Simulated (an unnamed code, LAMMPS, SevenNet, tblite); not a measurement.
**Zinc-blende ZnSe, bulk modulus**

Reference value: 62.4 GPa (measured, temperature not stated, no zero-point or thermal correction, our sources range from 62.4 to 69.3; as tabulated in Toher et al. (2017), arXiv:1611.05714).

| level (code) | value (GPa) | cell (Å³/atom) | difference (%) |
|---|---|---|---|
| ionic model grunwald2012 (rigid ions, LAMMPS) | 65.0 | 25.07 | +4.2 |
| GFN1-xTB (tblite) | 44.8 | 25.26 | -28 |
| SevenNet-0 | 58.2 | 23.65 | -6.7 |
| LDA (unnamed code) | 71.6 | 21.57 | +14.7 |
| PBE (unnamed code) | 56.7 | 23.55 | -9.1 |
| r²SCAN (unnamed code) | 65.3 | 22.73 | +4.6 |
| Hartree–Fock (unnamed code) | 57.8 | 25.25 | -7.4 |

The reference's temperature isn't stated, so close values are not ranked against it. Off by more than 28 %, or 39 % on the side where a correction would as a rule narrow the miss (bounds picked here): GFN1-xTB (-28 %).

The measured value isn't corrected to a static lattice, so vibrations enter the comparison. A static lattice is as a rule stiffer than a warm one, by over a tenth in soft solids.  GFN1-xTB: the method was fitted mainly to molecules. GFN1-xTB: the run uses a supercell at the zone centre in place of a k mesh. Hartree–Fock: the cell is over a tenth larger than the published one: the level's own overestimate first of all, though another phase or state, or a fault of the published cell, is possible. Each level is taken at its own relaxed cell. Cutoffs and k meshes differ between the levels. The unnamed code's density-functional and Hartree–Fock values are scalar-relativistic unless marked +SOC, with PAW data made under PBE.

The ionic model grunwald2012 was fitted to CdS and ZnS and is joined here with a CdSe set. Its Zn–Se terms come from mixing rules, not from a fit to ZnSe, so this row tests how far the model transfers. Machine-learned potentials (SevenNet-0) are trained on DFT data: a solid inside that data is no test of them.

Differences are worked out from the printed values.

The unnamed code is a first-principles code.
